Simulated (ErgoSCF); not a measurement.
**CClF3 (SMILES FC(F)(F)Cl): UKT1/Ahlrichs TZV (Cartesian functions)**

Aim: a single-point energy of CClF3. 

Program for the calculation: ErgoSCF 3.8.

4 further runs of the same task are left out: 3 that didn't finish, 1 set aside as unsound or not needed.

**Experimental background.**

NIST CCCBDB quotes, for the gas: dipole moment 0.5 D.

The results are compared with them further down.

## Step 1: The system as given

CClF3: 5 atoms, total charge 0, spin state singlet. As SMILES, `FC(F)(F)Cl`. The shape is that of a PBE0-D4/def2-TZVP optimisation.

Bond lengths: F1–C2 1.322 Å, C2–F3 1.322 Å, C2–F4 1.322 Å, C2–Cl5 1.756 Å. Angles: F1–C2–F3 108.7°, F1–C2–F4 108.7°, F1–C2–Cl5 110.2°, F3–C2–F4 108.7°, F3–C2–Cl5 110.2°, F4–C2–Cl5 110.2°.

## Step 2: A single-point energy at UKT1/Ahlrichs TZV (Cartesian functions)

The input, geom.xyz:

```xyz
5
CClF3
F      0.213700     0.019100     1.326100
C     -0.002200    -0.082500     0.026100
F     -1.249600    -0.474600    -0.167100
F      0.811700    -0.999000    -0.468500
Cl     0.276300     1.463300    -0.758000
```

The input, ergo.in:

```
set_nthreads(1)
basis = "Ahlrichs-TZV"
scf.starting_guess_disturbance = 0.05
scf.max_number_of_iterations = 100
scf.force_unrestricted = 1
tmpdir = "."
XC.type = "GC2"
scf.output_mulliken_pop = 1
use_6_d_functions = 1
molecule "geom.xyz"
run "KT1"
```

Started as:

```sh
ergo ergo.in
```

Standard output:

```text
[...]
INMA  use_6_d_functions := 1
[...]
INSC Energy   1 =       -499.08457424685
[...]
INDE PURIFICATION CONVERGED after 49 iterations
[...]
INDE PURIFICATION CONVERGED after 50 iterations
[...]
INDE PURIFICATION CONVERGED after 39 iterations
[...]
INDE E(LUMO) - E(HOMO) <=          0.35206132915 =          9.58007685560 eV
[...]
INSC Energy  19 =       -803.20563104128  ( diff     -0.000000000000227 )
[...]
RESC CONVERGED after  19 iterations.
RESC FINAL ENERGY:       -803.20563104128
RESC FINAL <S2> =          0.00000000000
[...]
INSC SCF: dipole_moment_x [atomic units] =       0.02367971
INSC SCF: dipole_moment_y [atomic units] =       0.13094444
INSC SCF: dipole_moment_z [atomic units] =      -0.06634620
[...]
```

Run time: 26 s. Hardware: 1 thread of Arm Neoverse N1, shared host; peak memory 0.26 GiB.

## Step 3: Outcome

At UKT1/Ahlrichs TZV (Cartesian functions):

```
     quantity          value
 total energy  -803.20563 Eh
dipole moment         0.38 D
```

**Reading.** Experiment gives 0.50 D for the dipole moment (NIST CCCBDB), so the computed value is 0.12 D (24 %) too low.
